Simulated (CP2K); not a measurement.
# PBE0/TZV2P-MOLOPT-PBE0-GTH (core potential) run of C3H8 (propane)

Aim: the energy change on altering one bond length of C3H8 (propane) at PBE0/TZV2P-MOLOPT-PBE0-GTH (core potential), from 2 runs. 

The calculation is run with CP2K 2026.2.

**Experimental background.**

From NIST CCCBDB, for the gas: dipole moment 0.08 D.

How close the calculation comes is told below.

## Step 1: The molecule

The species is C3H8 (11 atoms), meant as a singlet with charge 0. SMILES: `CCC`. The shape is that of a PBE0-D4/def2-TZVP optimisation.

Bond lengths: C1–C2 1.519 Å, C2–C3 1.519 Å, C1–H4 1.094 Å, C1–H5 1.094 Å, C1–H6 1.093 Å, C2–H7 1.095 Å, C2–H8 1.095 Å, C3–H9 1.093 Å, C3–H10 1.094 Å, C3–H11 1.094 Å. Some angles: C1–C2–C3 112.7°, C1–C2–H7 109.5°, C1–C2–H8 109.5°, C3–C2–H7 109.5°, C3–C2–H8 109.5°, C2–C1–H4 111.1°, C2–C1–H5 111.1°, C2–C1–H6 111.7°, C2–C3–H9 111.7°, C2–C3–H10 111.0°.

## Step 2: The energy at PBE0/TZV2P-MOLOPT-PBE0-GTH (core potential)

molecule.xyz reads:

```xyz
11

C     -0.832500     0.724300    -0.658500
C     -0.124000     0.185100     0.572600
C      0.924300    -0.861400     0.234500
H     -1.340400    -0.077400    -1.202300
H     -0.122300     1.189000    -1.348600
H     -1.581700     1.475200    -0.396800
H      0.347000     1.012100     1.114700
H     -0.861000    -0.244700     1.259400
H      1.423000    -1.237800     1.130800
H      1.692700    -0.448800    -0.425700
H      0.475000    -1.715700    -0.280200
```

molecule.inp reads:

```
&GLOBAL
    PROJECT molecule
    RUN_TYPE ENERGY
    PRINT_LEVEL MEDIUM
&END

&FORCE_EVAL
    METHOD Quickstep
    &DFT
        BASIS_SET_FILE_NAME BASIS_MOLOPT_UZH
        BASIS_SET_FILE_NAME BASIS_ADMM_UZH
        POTENTIAL_FILE_NAME POTENTIAL_UZH
        &QS
            METHOD GPW
            EPS_DEFAULT 1.0E-10
        &END
        &MGRID
            CUTOFF 400
            REL_CUTOFF 50
            NGRIDS 4
        &END
        &POISSON
            PERIODIC NONE
            POISSON_SOLVER MULTIPOLE
        &END
        &SCF
            SCF_GUESS ATOMIC
            EPS_SCF 1.0E-06
            MAX_SCF 80
            ADDED_MOS 10
            &DIAGONALIZATION
                ALGORITHM STANDARD
            &END
            &MIXING
                METHOD DIRECT_P_MIXING
                ALPHA 0.4
            &END
        &END
        &XC
            &XC_FUNCTIONAL
                &PBE
                    SCALE_X 0.75
                    SCALE_C 1.0
                &END
            &END
            &HF
                FRACTION 0.25
                &SCREENING
                    EPS_SCHWARZ 1.0E-09
                &END
                &MEMORY
                    MAX_MEMORY 1050
                &END
            &END
        &END
        &AUXILIARY_DENSITY_MATRIX_METHOD
            ADMM_TYPE ADMMS
            EXCH_CORRECTION_FUNC PBEX
        &END
        &PRINT
            &MOMENTS
                PERIODIC F
                REFERENCE COM
                MAX_MOMENT 1
            &END
            &MO ON
                ENERGIES T
                OCCUPATION_NUMBERS T
                NDIGITS 6
                &EACH
                    QS_SCF 0
                &END
                ADD_LAST NUMERIC
            &END
            &HIRSHFELD OFF
            &END
        &END
    &END
    &SUBSYS
        &CELL
            ABC 10.3 10.2 9.6
            PERIODIC NONE
        &END
        &TOPOLOGY
            COORD_FILE_NAME molecule.xyz
            COORD_FILE_FORMAT XYZ
            &CENTER_COORDINATES
            &END
        &END
        &KIND C
            BASIS_SET ORB TZV2P-MOLOPT-PBE0-GTH-q4
            BASIS_SET AUX_FIT admm-tzp-q4
            POTENTIAL GTH-PBE0-q4
        &END
        &KIND H
            BASIS_SET ORB TZV2P-MOLOPT-PBE0-GTH-q1
            BASIS_SET AUX_FIT admm-tzp-q1
            POTENTIAL GTH-PBE0-q1
        &END
    &END
&END
```

Launch:

```console
$ OMP_NUM_THREADS=1 cp2k.psmp -i molecule.inp -o molecule.out
```

The program printed, cut to the lines that bear on the results:

```text
CP2K| version string:                                       CP2K version 2026.2
[...]
 GLOBAL| Method name                                                        CP2K
[...]
 GLOBAL| Run type                                                         ENERGY
[...]
 DFT| Spin restricted Kohn-Sham (RKS) calculation                            RKS
 DFT| Multiplicity                                                             1
[...]
 DFT| Charge                                                                   0
[...]
 FUNCTIONAL| PBE:
 QS| Method:                                                                 GPW
[...]
 QS| Density cutoff [a.u.]:                                                200.0
[...]
 QS| Relative density cutoff [a.u.]:                                        25.0
[...]
                             - Atoms:                                         11
[...]
                             - Spherical basis functions:                    199
[...]
 Number of electrons:                                                         20
[...]
     1 P_Mix/Diag. 0.40E+00    4.0     3.63419537       -18.3644403099 -1.84E+01
[...]
    15 DIIS/Diag.  0.54E-06    2.7     0.00000050       -21.8589190415 -2.18E-12
  *** SCF run converged in    15 steps ***
[...]
  Overlap energy of the core charge distribution:               0.00000257666681
  Self energy of the core charge distribution:                -51.06322589941009
  Core Hamiltonian energy:                                     16.58716130007075
  Hartree energy:                                              20.78533423908243
  Exchange-correlation energy:                                 -6.28618139263606
  Hartree-Fock Exchange energy:                                -1.88200986526663
  Total energy:                                               -21.85891904149278
[...]
                     Mulliken Population Analysis
 #  Atom  Element  Kind  Atomic population                           Net charge
       1     C        1          4.154634                             -0.154634
       2     C        1          4.069873                             -0.069873
       3     C        1          4.154693                             -0.154693
       4     H        2          0.954417                              0.045583
       5     H        2          0.954411                              0.045589
       6     H        2          0.946832                              0.053168
       7     H        2          0.954759                              0.045241
       8     H        2          0.954725                              0.045275
       9     H        2          0.946789                              0.053211
      10     H        2          0.954429                              0.045571
      11     H        2          0.954439                              0.045561
 # Total charge                             20.000000                 -0.000000
[...]
  Dipole moment [Debye]
    X= -0.1696115E-01 Y=  0.2516257E-01 Z=  0.7737937E-01  Total=      0.0831168
 ENERGY| Total FORCE_EVAL ( QS ) energy [hartree]            -21.858919041492783
[...]
```

It took 44 s on 1 thread of Arm Neoverse V1, shared host; peak memory 0.95 GiB.

## Step 3: The distorted shape, same level

run.inp reads:

```
&GLOBAL
    PROJECT run
    RUN_TYPE ENERGY
    PRINT_LEVEL MEDIUM
&END GLOBAL
&FORCE_EVAL
    METHOD Quickstep
    &DFT
        BASIS_SET_FILE_NAME BASIS_MOLOPT_UZH
        BASIS_SET_FILE_NAME BASIS_ADMM_UZH
        POTENTIAL_FILE_NAME POTENTIAL_UZH
        CHARGE 0
        MULTIPLICITY 1
        &QS
            METHOD GPW
            EPS_DEFAULT 1.0E-10
        &END QS
        &MGRID
            CUTOFF 400
            REL_CUTOFF 50
            NGRIDS 4
        &END MGRID
        ! isolated system
        &POISSON
            PERIODIC NONE
            POISSON_SOLVER MULTIPOLE
        &END POISSON
        ! self-consistent field
        &SCF
            SCF_GUESS ATOMIC
            EPS_SCF 1.0E-06
            MAX_SCF 100
            ADDED_MOS 10
            &DIAGONALIZATION
                ALGORITHM STANDARD
            &END DIAGONALIZATION
            &MIXING
                METHOD DIRECT_P_MIXING
                ALPHA 0.4
            &END MIXING
        &END SCF
        &XC
            &XC_FUNCTIONAL
                &PBE
                    SCALE_X 0.75
                    SCALE_C 1.0
                &END PBE
            &END XC_FUNCTIONAL
            ! exact exchange
            &HF
                FRACTION 0.25
                &SCREENING
                    EPS_SCHWARZ 1.0E-09
                    SCREEN_ON_INITIAL_P F
                &END SCREENING
                &INTERACTION_POTENTIAL
                    POTENTIAL_TYPE COULOMB
                &END INTERACTION_POTENTIAL
                &MEMORY
                    MAX_MEMORY 1050
                &END MEMORY
            &END HF
        &END XC
        &AUXILIARY_DENSITY_MATRIX_METHOD
            ADMM_TYPE ADMMS
            EXCH_CORRECTION_FUNC PBEX
        &END AUXILIARY_DENSITY_MATRIX_METHOD
        ! extra output
        &PRINT
            &MOMENTS
                PERIODIC F
                REFERENCE COM
                MAX_MOMENT 1
            &END MOMENTS
            &MO ON
                ENERGIES T
                OCCUPATION_NUMBERS T
                NDIGITS 6
                &EACH
                    QS_SCF 0
                &END EACH
                ADD_LAST NUMERIC
            &END MO
            &HIRSHFELD OFF
            &END HIRSHFELD
        &END PRINT
    &END DFT
    &SUBSYS
        ! vacuum box
        &CELL
            ABC [angstrom] 10.9 10.8 9.6
            PERIODIC NONE
        &END CELL
        &COORD
            C     -0.233118     0.123558    -0.867868
            C      0.475382    -0.415642     0.363232
            C      1.523682    -1.462142     0.025132
            H     -0.741018    -0.678142    -1.411668
            H      0.477082     0.588258    -1.557968
            H     -1.581700     1.475200    -0.396800
            H      0.946382     0.411358     0.905332
            H     -0.261618    -0.845442     1.050032
            H      2.022382    -1.838542     0.921432
            H      2.292082    -1.049542    -0.635068
            H      1.074382    -2.316442    -0.489568
        &END COORD
        &TOPOLOGY
            &CENTER_COORDINATES
            &END CENTER_COORDINATES
        &END TOPOLOGY
        &KIND C
            BASIS_SET ORB TZV2P-MOLOPT-PBE0-GTH-q4
            BASIS_SET AUX_FIT admm-tzp-q4
            POTENTIAL GTH-PBE0-q4
        &END KIND
        &KIND H
            BASIS_SET ORB TZV2P-MOLOPT-PBE0-GTH-q1
            BASIS_SET AUX_FIT admm-tzp-q1
            POTENTIAL GTH-PBE0-q1
        &END KIND
    &END SUBSYS
&END FORCE_EVAL
```

Launch:

```console
$ OMP_NUM_THREADS=1 cp2k.psmp -i run.inp > run.out 2>&1
```

The program printed, cut to the lines that bear on the results:

```text
CP2K| version string:                                       CP2K version 2026.2
[...]
 GLOBAL| Method name                                                        CP2K
[...]
 GLOBAL| Run type                                                         ENERGY
[...]
 DFT| Spin restricted Kohn-Sham (RKS) calculation                            RKS
 DFT| Multiplicity                                                             1
[...]
 DFT| Charge                                                                   0
[...]
 FUNCTIONAL| PBE:
 QS| Method:                                                                 GPW
[...]
 QS| Density cutoff [a.u.]:                                                200.0
[...]
 QS| Relative density cutoff [a.u.]:                                        25.0
[...]
                             - Atoms:                                         11
[...]
                             - Spherical basis functions:                    199
[...]
 Number of electrons:                                                         20
[...]
     1 P_Mix/Diag. 0.40E+00    4.6     3.35158964       -18.2900918557 -1.83E+01
[...]
    17 DIIS/Diag.  0.51E-06    3.2     0.00000052       -21.7313151217 -6.61E-13
  *** SCF run converged in    17 steps ***
[...]
  Overlap energy of the core charge distribution:               0.00000224627429
  Self energy of the core charge distribution:                -51.06322589941009
  Core Hamiltonian energy:                                     16.19453993465732
  Hartree energy:                                              21.12087088012279
  Exchange-correlation energy:                                 -6.15197903568119
  Hartree-Fock Exchange energy:                                -1.83152324763192
  Total energy:                                               -21.73131512166879
[...]
  Dipole moment [Debye]
    X=  0.9264589E+00 Y= -0.8840834E+00 Z=  0.5874190E-01  Total=      1.2819439
 ENERGY| Total FORCE_EVAL ( QS ) energy [hartree]            -21.731315121668793
[...]
```

Run time: 60 s. Hardware: 1 thread of Arm Neoverse V1, shared host; peak memory 1.1 GiB.

## Step 4: Summary of results

Level: PBE0/TZV2P-MOLOPT-PBE0-GTH (core potential).

| quantity | value |
| --- | --- |
| first shape: total energy | -21.85892 Eh |
| first shape: dipole moment | 0.08 D |
| first shape: HOMO energy | -9.08 eV |
| first shape: LUMO energy | 3.23 eV |
| first shape: HOMO–LUMO gap | 12.32 eV |
| distorted shape: total energy | -21.73132 Eh |
| distorted shape: dipole moment | 1.28 D |
| distorted shape: HOMO energy | -7.57 eV |
| distorted shape: LUMO energy | -1.29 eV |
| distorted shape: HOMO–LUMO gap | 6.29 eV |
| energy change with the C1–H6 bond stretched from 1.093 to 1.967 Å | 3.472 eV |

What this shows: With the C1–H6 bond stretched from 1.093 to 1.967 Å the energy rises by 3.47 eV (80 kcal/mol). A restricted reference can't describe the breaking bond well at this length. The measured dipole moment is 0.08 D (NIST CCCBDB); the computed value is within 0.01 D.
